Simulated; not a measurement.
# BNH (doublet): one geometry, many settings at distance B1–H3 = 2.177 Å, part 2 of 2

Gaussian basis; the settings change from run to run. The steps go on from the part before.

### Step 7. CISD/6-31G

File in.yaml:

```yaml
crystal:
  periodic: [false, false, false]
  atoms:
    - {symbol: B, position_ang: [0.000000, 0.000000, -0.290446]}
    - {symbol: N, position_ang: [0.000000, 0.000000, -1.596108]}
    - {symbol: H, position_ang: [0.000000, 0.000000, 1.886554]}
basis:
  gaussian: {orbitals: 6-31G}
magnetization: {spin_polarized: false, initial_magnetization: 1}
correlation: {active_space: {ras: {orbitals: [4, 1, 13], electrons: 9, max_holes: 2, max_particles: 2}, fixed_orbitals: true}}
scf: {lower_state_search: full}
output: {forces: true}
```

Started as:

```bash
dft run in.yaml --threads 1 --pin off --events-out ev --progress --plain --max-ram 2393MiB
```

Standard output (excerpt; [...] marks lines left out):

```text
Functional definition: HF
  name "HF"
  cite "Fock, Z. Phys. 61, 126 (1930) doi:10.1007/BF01340294"
  parent pbe
[...]
290 factors; integrals over basis functions are off by at most 1.1e-4 eV
[...]
mean field -2161.50600178 eV, -79.4338804440 hartree, gradient 4.4e-6 eV, S^2 0.750000; 19 other end points of the search recorded, 0 dependent functions left out
reference -2161.50600178 eV, -79.4338804440 hartree; 7, 6 occupied and 13, 14 virtual orbitals, 290 factors
state -2166.30516125 eV, -79.6102463016 hartree
[...]
Total energy: -2166.30516125 eV, -79.6102463016 hartree
Atom 0 at     0.000000     0.000000    -0.290446 Å, force     0.000000    -0.000000     5.476694 eV/Å
Atom 1 at     0.000000     0.000000    -1.596108 Å, force    -0.000000    -0.000000    -2.269424 eV/Å
Atom 2 at     0.000000     0.000000     1.886554 Å, force     0.000000     0.000000    -3.207270 eV/Å
Dipole moment:     0.000000    -0.000000     0.486951 e Å
```

It took 1.1 s on 1 thread of Intel Xeon at 2.80GHz, shared host.

From the report: 2,264 determinants.

### Step 8. CCSDT(Q)/B on UHF/6-31G

File in.yaml:

```yaml
crystal:
  periodic: [false, false, false]
  atoms:
    - {symbol: B, position_ang: [0.000000, 0.000000, -0.290446]}
    - {symbol: N, position_ang: [0.000000, 0.000000, -1.596108]}
    - {symbol: H, position_ang: [0.000000, 0.000000, 1.886554]}
basis:
  gaussian: {orbitals: 6-31G}
magnetization: {spin_polarized: true, initial_magnetization: 1}
hamiltonian: {pseudopotentials: {relativity: scalar}}
correlation: {method: ccsdt_q_b, electrons: outside_noble_gas}
output: {forces: true}
```

Same command.

Standard output (excerpt; [...] marks lines left out):

```text
Functional definition: HF
  name "HF"
  cite "Fock, Z. Phys. 61, 126 (1930) doi:10.1007/BF01340294"
  parent pbe
[...]
452 factors; integrals over basis functions are off by at most 5.9e-8 eV
[...]
mean field -2163.36541233 eV, -79.5022125214 hartree, gradient 3.0e-6 eV, S^2 1.505926; 19 other end points of the search recorded, 0 dependent functions left out
determinant -2163.36541233 eV, -79.5022125214 hartree, with singles and doubles -2167.52691772 eV, -79.6551450238 hartree
determinant -2163.33357109 eV, -79.5010423773 hartree, with singles and doubles -2167.33863232 eV, -79.6482256628 hartree
determinant -2162.92407834 eV, -79.4859937964 hartree, with singles and doubles -2167.13325072 eV, -79.6406780282 hartree
determinant -2162.15789991 eV, -79.4578372583 hartree, with singles and doubles -2165.73133622 eV, -79.5891586207 hartree
[...]
2 core orbitals not correlated: weight in the atoms' cores, before any rotation towards them, 1.000 or more for the frozen orbitals, at most 0.000 for the correlated occupied ones
reference -2163.36541233 eV, -79.5022125214 hartree; 5, 4 occupied and 13, 14 virtual orbitals, 452 factors
second order -3.46282896 eV of doubles, -0.00000000 eV of singles
cycle   1  -3.59860388 eV  change   -1.4e-1 eV  update   9.7e-2
[...]
cycle  32  -4.63485080 eV  change   -7.8e-7 eV  update   3.6e-7
perturbative correction -0.02405248 eV, -0.0008839122 hartree
[...]
Total energy: -2168.02431561 eV, -79.6734240590 hartree
Relativity: scalar
Atom 0 at     0.000000     0.000000    -0.290446 Å, force     0.000000    -0.000000     5.687760 eV/Å
Atom 1 at     0.000000     0.000000    -1.596108 Å, force    -0.000000    -0.000000    -3.256215 eV/Å
Atom 2 at     0.000000     0.000000     1.886554 Å, force     0.000000     0.000000    -2.431544 eV/Å
Dipole moment:     0.000000     0.000000     0.425807 e Å
```

It took 17 s on 1 thread of Intel Xeon at 2.80GHz, shared host.

From the report: ⟨S²⟩ of the determinant 1.506 (pure doublet: 0.75); correlation -4.6589 eV; T1 0.097; largest double amplitude 0.30. The determinant of CCSDT(Q)/B (⟨S²⟩ 1.51) is far from a pure spin state, so its energy mixes those of several spin states; high orders of coupled cluster remove much of that, low ones don't.

### Step 9. MRCISD+Q(7,4)/6-31G

File in.yaml:

```yaml
crystal:
  periodic: [false, false, false]
  atoms:
    - {symbol: B, position_ang: [0.000000, 0.000000, -0.290446]}
    - {symbol: N, position_ang: [0.000000, 0.000000, -1.596108]}
    - {symbol: H, position_ang: [0.000000, 0.000000, 1.886554]}
basis:
  gaussian: {orbitals: 6-31G, point_charges: [{charge: -0.50, position_ang: [3.365, 0.549, -0.883]}]}
magnetization: {spin_polarized: false, initial_magnetization: 1}
correlation: {method: fic_mrcisd_q, electrons: valence, active_space: {window: {electrons: 7, orbitals: 4}, states: [{multiplicity: 2, weights: [1, 0.5]}]}}
```

Launched as before.

Standard output (excerpt; [...] marks lines left out):

```text
Functional definition: HF
  name "HF"
  cite "Fock, Z. Phys. 61, 126 (1930) doi:10.1007/BF01340294"
  parent pbe
[...]
452 factors; integrals over basis functions are off by at most 5.9e-8 eV
[...]
mean field -2161.61455307 eV, -79.4378696302 hartree, gradient 3.0e-6 eV, S^2 0.750000; 9 other end points of the search recorded, 0 dependent functions left out
reference -2161.61455307 eV, -79.4378696302 hartree; 7, 6 occupied and 13, 14 virtual orbitals, 452 factors
state -2161.59177562 eV, -79.4370325744 hartree
state -2161.45752895 eV, -79.4320991004 hartree
contracted CI cycle   1: correlation 0.00000000 eV, 0.0000000000 hartree, residual 1.62e1 eV
contracted CI cycle   2: correlation -4.27384925 eV, -0.1570610631 hartree, residual 3.75e0 eV
contracted CI cycle   3: correlation -4.71948517 eV, -0.1734378808 hartree, residual 1.75e0 eV
contracted CI cycle   4: correlation -4.79839507 eV, -0.1763377664 hartree, residual 6.99e-1 eV
[...]
contracted CI cycle   3: correlation -4.75646340 eV, -0.1747968061 hartree, residual 1.66e0 eV
contracted CI cycle   4: correlation -4.82639904 eV, -0.1773668933 hartree, residual 6.37e-1 eV
contracted CI cycle   5: correlation -4.83485286 eV, -0.1776775653 hartree, residual 2.03e-1 eV
contracted CI cycle   6: correlation -4.83588594 eV, -0.1777155306 hartree, residual 7.17e-2 eV
contracted CI cycle   7: correlation -4.83600678 eV, -0.1777199711 hartree, residual 2.55e-2 eV
contracted CI cycle   8: correlation -4.83602279 eV, -0.1777205594 hartree, residual 1.01e-2 eV
contracted CI cycle   9: correlation -4.83602537 eV, -0.1777206543 hartree, residual 4.16e-3 eV
contracted CI cycle  10: correlation -4.83602576 eV, -0.1777206688 hartree, residual 1.74e-3 eV
contracted CI cycle  11: correlation -4.83602582 eV, -0.1777206708 hartree, residual 5.78e-4 eV
state -2161.45752895 eV, -79.4320991004 hartree; corrected -2167.06962037 eV, -79.6383396559 hartree
WARN: 2 active orbitals are nearly empty or full. The corrections depend on them more than the energy does, and are more stable in an active space without them
Total energy: -2167.12628090 eV, -79.6404218920 hartree
```

Run time: 0.84 s. Hardware: 1 thread of Intel Xeon at 2.80GHz, shared host.

From the report: 4 determinants; active occupations (of the averaged states) 2.00, 2.00, 1.67, 1.33. The report marks this result as in doubt.

### Step 10. CCSD on UHF/aug-cc-pVDZ

File in.yaml:

```yaml
crystal:
  periodic: [false, false, false]
  atoms:
    - {symbol: B, position_ang: [0.000000, 0.000000, -0.290446]}
    - {symbol: N, position_ang: [0.000000, 0.000000, -1.596108]}
    - {symbol: H, position_ang: [0.000000, 0.000000, 1.886554]}
basis:
  gaussian: {orbitals: aug-cc-pVDZ}
magnetization: {spin_polarized: true, initial_magnetization: 1}
correlation: {method: ccsd, electrons: outside_noble_gas, diis_vectors: 2}
```

Launched as before.

Standard output (excerpt; [...] marks lines left out):

```text
Functional definition: HF
  name "HF"
  cite "Fock, Z. Phys. 61, 126 (1930) doi:10.1007/BF01340294"
  parent pbe
[...]
543 factors; integrals over basis functions are off by at most 6.5e-4 eV
[...]
mean field -2163.78321040 eV, -79.5175663173 hartree, gradient 4.4e-6 eV, S^2 1.461645; 17 other end points of the search recorded, 0 dependent functions left out
determinant -2163.78321040 eV, -79.5175663173 hartree, with singles and doubles -2169.88645936 eV, -79.7418565794 hartree
determinant -2163.72130520 eV, -79.5152913431 hartree, with singles and doubles -2169.74121080 eV, -79.7365187933 hartree
determinant -2162.92713946 eV, -79.4861062903 hartree, with singles and doubles -2169.07919893 eV, -79.7121903058 hartree
determinant -2162.51077774 eV, -79.4708052797 hartree, with singles and doubles -2167.95568589 eV, -79.6709019632 hartree
[...]
determinant -2163.78321040 eV, -79.5175663173 hartree, with singles and doubles -2170.05223588 eV, -79.7479487542 hartree
determinant -2163.72130520 eV, -79.5152913431 hartree, with singles and doubles -2169.99556018 eV, -79.7458659610 hartree
determinant -2163.00064505 eV, -79.4888075712 hartree, with singles and doubles -2170.10674811 eV, -79.7499520419 hartree
2 core orbitals not correlated: weight in the atoms' cores, before any rotation towards them, 1.000 or more for the frozen orbitals, at most 0.000 for the correlated occupied ones
reference -2163.78321040 eV, -79.5175663173 hartree; 5, 4 occupied and 48, 49 virtual orbitals, 543 factors
second order -5.21065077 eV of doubles, -0.00000000 eV of singles
cycle   1  -6.26902393 eV  change    1.5e-6 eV  update   2.9e-6
[...]
cycle   4  -6.26901754 eV  change    1.9e-6 eV  update   1.0e-6
WARN: the results are in doubt because among natural orbitals full CI differs from the method by -0.111 eV
Total energy: -2170.05222794 eV, -79.7479484625 hartree
In doubt: among natural orbitals full CI differs from the method by -0.111 eV
```

Run time: 10 s. Hardware: 1 thread of Intel Xeon at 2.80GHz, shared host.

From the report: ⟨S²⟩ of the determinant 1.462 (pure doublet: 0.75); correlation -6.2690 eV; T1 0.086; largest double amplitude 0.13. The determinant of CCSD (⟨S²⟩ 1.46) is far from a pure spin state, so its energy mixes those of several spin states; that is harmless only where they are near-degenerate. Mind the lines of doubt at the end of the log.

### Step 11. All runs side by side

Where basis and cores are those of an earlier FCI/6-31G run (-2167.0942 eV), and the records show the same count of frozen orbitals and kind of state, the miss against it is given; a blank cell means that this couldn't be shown. † marks a result that the program doubts.

```
                                                                level         correlated  functions  energy (eV)  from FCI (meV)    time
                                    BCCD(T)/6-31G (on B3LYP orbitals)                all         20   -2167.0939                   1.8 s
                                                     MP2 on UHF/6-31G            valence         20   -2165.8996          1194.6  0.63 s
                                                  MRCISD+Q(7,7)/6-31G            valence         20   -2167.0446                     9 s
                                               CCSD(T) on UHF/6-31G †  outside noble gas         20   -2166.9759           118.3   2.2 s
                                   CASCI(5,5)/6-31G* (relativity set)                            32   -2164.7954                  0.78 s
                                                           CISD/6-31G  outside noble gas         20   -2166.3052           789.0   1.1 s
                             CCSDT(Q)/B on UHF/6-31G (relativity set)  outside noble gas         20   -2168.0243                    17 s
MRCISD+Q(7,4)/6-31G (mean of several states, beside a point charge) †            valence         20   -2167.1263                  0.84 s
                                            CCSD on UHF/aug-cc-pVDZ †  outside noble gas         55   -2170.0522                    10 s
```

### Step 12. What came out

What follows sums up all 2 parts.

```
quantity                                           value
    runs                                               9
quickest                        MP2 on UHF/6-31G, 0.63 s
 slowest  CCSDT(Q)/B on UHF/6-31G (relativity set), 17 s
```

Total energies in different bases, with other cores or another treatment of relativity can't be set against each other. CCSDT(Q)/B on UHF/6-31G (relativity set) took 26 times as long as MP2 on UHF/6-31G; the jobs differ in more than the method. Among the correlated runs with a miss given, it spans +118 to +1195 meV.
